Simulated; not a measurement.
System: ZrS₃ (P2₁/m, No. 11; cell taken from a computed entry). Method: LDA (plane waves, PAW).

Run with plane-wave cutoff 520 eV, 8×10×4 k mesh (along the axes of the cell as run), Fermi–Dirac smearing 0.01 eV, scalar-relativistic PAW data made under PBE.

Cell (relaxed with PBEsol):

```yaml
crystal:
  lattice:
    - [5.07966, 0.00000, 0.01214]
    - [0.00000, 3.60119, 0.00000]
    - [-1.14416, 0.00000, 9.01801]
  atoms:
    - { symbol: Zr, position: [0.28368, 0.75000, 0.65248] }
    - { symbol: Zr, position: [0.71632, 0.25000, 0.34752] }
    - { symbol: S, position: [0.88260, 0.75000, 0.17521] }
    - { symbol: S, position: [0.11740, 0.25000, 0.82479] }
    - { symbol: S, position: [0.23791, 0.25000, 0.44545] }
    - { symbol: S, position: [0.76209, 0.75000, 0.55455] }
    - { symbol: S, position: [0.52672, 0.25000, 0.82462] }
    - { symbol: S, position: [0.47328, 0.75000, 0.17538] }
```

Q: What does this level give for the band gap, smallest direct gap on the k points sampled and direct gap at Γ?

A: 
band gap: 0.88 eV
smallest direct gap on the k points sampled: 1.03 eV
direct gap at Γ: 1.09 eV

Measured, for comparison: band gap 1.91 eV (temperature not stated, the source names no phase, no zero-point or thermal correction, measured, cited, our sources range from 1.91 to 2.00; as tabulated in Island et al. (2017), arXiv:1702.01865).

Note: cell and atoms aren't relaxed at this level (largest force component 0.09 eV/Å, pressure -2.2 GPa); this cell isn't known to be the ambient phase, and symmetry holds it in the calculation.

Spin–orbit coupling is not included.

The result took about 90 core-seconds (a rough figure).
